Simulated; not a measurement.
Black phosphorus, treated with RPBE (plane waves, PAW).

Numerical settings: plane-wave cutoff 520 eV, 10×10×8 k mesh (along the axes of the cell as run), Fermi–Dirac smearing 0.01 eV, scalar-relativistic PAW data made under PBE.

Cell (relaxed at this level):

```
P
1.0
    1.66016    -7.41040     0.00000
    1.66016     7.41040     0.00000
    0.00000     0.00000     4.75913
P
4
Cartesian
  1.66016   6.36053   4.31676
  1.66016   1.04987   1.93720
  1.66016  -1.04987   2.82193
  1.66016  -6.36053   0.44237
```

What does this level give for the band gap and Γ–Γ gap?


- band gap = 0.88 eV (direct)
- Γ–Γ gap = 1.22 eV

Measured, for comparison: band gap 0.35 eV (temperature not stated, no zero-point or thermal correction; as tabulated in Das et al. (2018), arXiv:1807.05623). Computed (rounded) less measured: band gap +0.53 eV.

Note: RPBE has no dispersion term, so the relaxed layers stand 7.41 Å apart, far more than in the real crystal. This weakens the coupling between layers, which widens the gap. The difference from the measured gap therefore includes this error in the structure and doesn't show what RPBE gives at the measured cell.
